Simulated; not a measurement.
For rock-salt LiI, PBEsol+SOC (plane waves, PAW) gives:

equilibrium lattice constant a: 5.906 Å
bulk modulus B0: 22.4 GPa
band gap at the measured cell: 3.77 eV

Question: What does r²SCAN (PAW) give for the same quantities?

Answer: 
- lattice constant a: 6.019 Å (rises by 1.9 %)
- bulk modulus: 20.8 GPa (decreases by 7.1 %)
- band gap at the measured cell: 5.00 eV (increases by 1.23 eV)

For comparison: bulk modulus 24 GPa (measured, 0 K, extrapolated to 0 K; as tabulated in Doll and Stoll (1998), arXiv:cond-mat/9801031); band gap 6.4 eV (measured, temperature not stated, not corrected to a static lattice, sources range from 6.10 to 6.40; as tabulated in Aguado et al. (1998), arXiv:cond-mat/9809176).

Changes are worked out from the printed values.

Unless a cell is named, each level is at its own relaxed cell (PBEsol+SOC 25.75, r²SCAN 27.25 Å³/atom).

Levels without +SOC have no spin–orbit coupling; where heavier elements are present it shifts gaps, mostly down, and can invert bands. Density-functional gaps are differences of (generalised) Kohn–Sham levels.

The program's density-functional and Hartree–Fock values are scalar-relativistic unless marked +SOC, with PAW data made under PBE.
